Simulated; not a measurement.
BaO (rock salt): measured values beside static-lattice DFT from the program (plane waves, PAW), each functional on its own relaxed cell.

Basis and source of the measured values:
- a, V, B₀: room temperature; 300 K; as given in Juan A. Santana, Jaron T. Krogel, Paul R. C. Kent et al., The Journal of Chemical Physics (2016), arXiv:1608.06321
- gap: temperature not stated; as given in arXiv:2211.14644
- ε∞: temperature not stated; as given in Aleksandr Pishtshev, Physica B Condensed Matter (2010), arXiv:1006.0353
- K_Hill, G_Hill: temperature not stated; as given in Cormac Toher, Corey Oses, Jose J. Plata et al., Physical Review Materials (2017), arXiv:1611.05714
- C11, C12, C44: temperature not stated; as given in arXiv:1811.08464
- ΔH_f: room temperature; 298 K; as given in arXiv:1811.08952

| quantity | measured | PBEsol |
|---|---|---|
| a (Å) | 5.540 | [?] |
| V (Å³/atom) | 21.25 | [?] |
| B₀ (GPa) | 74.1 | [?] |
| gap (eV) | 4.40 | [?] |
| ε∞ | 3.61 | [?] |
| K_Hill (GPa) | 75.4 | [?] |
| G_Hill (GPa) | 35.4 | [?] |
| C11 (GPa) | 126 | [?] |
| C12 (GPa) | 50.0 | [?] |
| C44 (GPa) | 33.7 | [?] |
| ΔH_f (eV/atom) | -2.84 | [?] |

Question: Fill in the missing entries.

Answer: 
- a (Å), PBEsol: 5.490
- V (Å³/atom), PBEsol: 20.69
- B₀ (GPa), PBEsol: 77.5
- gap (eV), PBEsol: 1.84
- ε∞, PBEsol: 4.28
- K_Hill (GPa), PBEsol: 77.5
- G_Hill (GPa), PBEsol: 37.4
- C11 (GPa), PBEsol: 134
- C12 (GPa), PBEsol: 49.1
- C44 (GPa), PBEsol: 34.4
- ΔH_f (eV/atom), PBEsol: -2.56

Where the basis is not the static lattice, differences also hold thermal and zero-point effects, which the calculations leave out.

The cell was relaxed under the symmetry of its start. Scalar-relativistic: spin–orbit coupling is off unless named, which matters more the heavier the elements.

Potentials: the earlier of the program's two PAW sets. The files were generated under PBE; for other functionals the program regenerates the frozen cores, and for LDA and PBEsol the local potential too.

The program is a plane-wave DFT code.

Formation energies count from the lowest solids of the elements computed at the same level, not from gases.
